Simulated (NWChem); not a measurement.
**CHCl2F (dichlorofluoromethane): SVWN5/6-31G(d) (spherical functions)**

Aim: the vertical ionisation energy of CHCl2F (dichlorofluoromethane) at SVWN5/6-31G* (spherical functions), from 2 runs. 

Program for the calculation: NWChem 7.3.0.

6 further runs of the same task are left out: 2 that didn't finish, 4 set aside as unsound or not needed.

**The experiment to reproduce.**

NIST CCCBDB quotes, for the gas: dipole moment 1.29 D.

The runs below are set against these values where they give the same quantity.

## (1) The molecule

CHCl2F has 5 atoms, charge 0, and is taken as a singlet. As SMILES, `FC(Cl)Cl`. The shape is that of a PBE0-D4/def2-TZVP optimisation.

Bond lengths: F1–C2 1.340 Å, C2–Cl3 1.759 Å, C2–Cl4 1.759 Å, C2–H5 1.088 Å. Angles: F1–C2–Cl3 109.4°, F1–C2–Cl4 109.4°, Cl3–C2–Cl4 111.6°, F1–C2–H5 109.7°, Cl3–C2–H5 108.4°, Cl4–C2–H5 108.4°.

## (2) The energy at SVWN5/6-31G(d) (spherical functions)

job.nw

```
start job
title "CHCl2F"
memory total 2200 mb

geometry units au noautosym nocenter noautoz
  F   -1.11607225   0.25038871   2.32511902
  C    0.01209425   0.18783878   0.05801459
  Cl   2.75881117  -1.67580913   0.23980625
  Cl  -2.11724915  -0.99248416  -2.20549936
  H    0.55671332   2.09079298  -0.49605311
end

basis spherical bse
  * library 6-31G*
end

dft
  xc slater vwn_5
  mult 1
  grid fine
  convergence energy 0.01
  maxiter 100
  mulliken
  noprint "final vectors analysis"
end

task dft energy
```

The run is started by

```bash
nwchem job.nw > job.out
```

The program printed (excerpt; [...] marks lines left out):

```text
[...]
          Wavefunction type:  closed shell.
          No. of atoms     :     5
          No. of electrons :    50
[...]
          Charge           :     0
          Spin multiplicity:     1
[...]
          AO basis - number of functions:    66
[...]
              XC Information
              --------------
                        Slater Exchange Functional  1.000 local
                      VWN V Correlation Functional  1.000 local
[...]
 d= 0,ls=0.0,diis     1  -1054.7639392894 -1.27D+03  3.11D-02  1.69D+00     1.3
[...]
 d= 0,ls=0.0,diis     9  -1054.9361925750 -1.49D-06  8.50D-06  4.66D-07     6.3
         Total DFT energy =    -1054.936192574961
      One electron energy =    -1883.361049630289
           Coulomb energy =      685.257041191652
    Exchange-Corr. energy =      -68.786444750862
 Nuclear repulsion energy =      211.954260614538
[...]
      Total Density - Mulliken Population Analysis
     ---------------------------------------------
    Atom       Charge   Shell Charges
 -----------   ------   -------------------------------------------------------
    1 F    9     9.20   2.00  0.93  3.29  1.03  1.94  0.02
    2 C    6     6.10   2.00  0.68  1.93  0.59  0.80  0.10
    3 Cl  17    16.97   2.00  2.00  5.97  1.43  3.60  0.51  1.44  0.03
    4 Cl  17    16.97   2.00  2.00  5.97  1.43  3.60  0.51  1.44  0.03
    5 H    1     0.75   0.50  0.24
[...]
```

It took 7.2 s on 1 thread of Intel Xeon 6975P-C (Granite Rapids), shared host; peak memory 0.11 GiB.

## (3) The doublet cation, same level

a.nw

```
start a
title "CHCl2F"
memory stack 880 mb heap 220 mb global 1100 mb
charge 1

geometry noautosym nocenter noautoz
 F       -0.590600       0.132500       1.230400
 C        0.006400       0.099400       0.030700
 Cl       1.459900      -0.886800       0.126900
 Cl      -1.120400      -0.525200      -1.167100
 H        0.294600       1.106400      -0.262500
end

basis spherical bse
 F library 6-31G*
 C library 6-31G*
 Cl library 6-31G*
 H library 6-31G*
end

dft
 xc slater vwn_5
 mult 2
 grid fine
 convergence energy 0.01
 iterations 100
 mulliken
 noprint "final vectors analysis"
end

task dft
```

The run is started by

```bash
nwchem a.nw > a.out
```

The program printed (excerpt; [...] marks lines left out):

```text
[...]
          Wavefunction type:  spin polarized.
          No. of atoms     :     5
          No. of electrons :    49
[...]
          Charge           :     1
          Spin multiplicity:     2
[...]
          AO basis - number of functions:    66
[...]
              XC Information
              --------------
                        Slater Exchange Functional  1.000 local
                      VWN V Correlation Functional  1.000 local
[...]
 d= 0,ls=0.0,diis     1  -1054.2587472024 -1.27D+03  1.91D-02  6.56D-01     1.3
[...]
 d= 0,ls=0.5,diis    21  -1054.5152252765 -4.06D-07  1.20D-06  1.05D-07    13.4
[...]
         Total DFT energy =    -1054.515225620155
      One electron energy =    -1869.923447786795
           Coulomb energy =      671.859710539218
    Exchange-Corr. energy =      -68.405764249277
 Nuclear repulsion energy =      211.954275876699
[...]
      Total Density - Mulliken Population Analysis
     ---------------------------------------------
    Atom       Charge   Shell Charges
 -----------   ------   -------------------------------------------------------
    1 F    9     9.11   2.00  0.94  3.27  1.03  1.86  0.02
    2 C    6     6.18   2.00  0.69  1.94  0.62  0.84  0.10
    3 Cl  17    16.56   2.00  2.00  5.97  1.48  3.52  0.46  1.10  0.03
    4 Cl  17    16.56   2.00  2.00  5.97  1.48  3.52  0.46  1.10  0.03
    5 H    1     0.59   0.46  0.13
[...]
      <S2> =      0.7507 (Exact =     0.7500)
[...]
```

It took 15 s on 1 thread of Intel Xeon 6975P-C (Granite Rapids), shared host; peak memory 0.11 GiB.

## (4) Results

Level: SVWN5/6-31G* (spherical functions).

| quantity | value |
| --- | --- |
| singlet CHCl2F: total energy | -1054.93619 Eh |
| singlet CHCl2F: dipole moment | 1.32 D |
| doublet cation: total energy | -1054.51523 Eh |
| doublet cation: ⟨S²⟩ | 0.751 |
| vertical ionisation energy (to the doublet cation) | 11.455 eV |

In words: The vertical ionisation energy comes to 11.46 eV (1105 kJ/mol). Mulliken charges (singlet CHCl2F) run from -0.20 on F1 to +0.25 on H5; they depend strongly on the basis. At SVWN5/6-31G*: Experiment gives 1.29 D for the dipole moment (NIST CCCBDB), so the computed value is 0.03 D (2.0 %) too high. Mulliken charges (doublet cation) run from -0.18 on C2 to +0.44 on Cl3; they depend strongly on the basis.
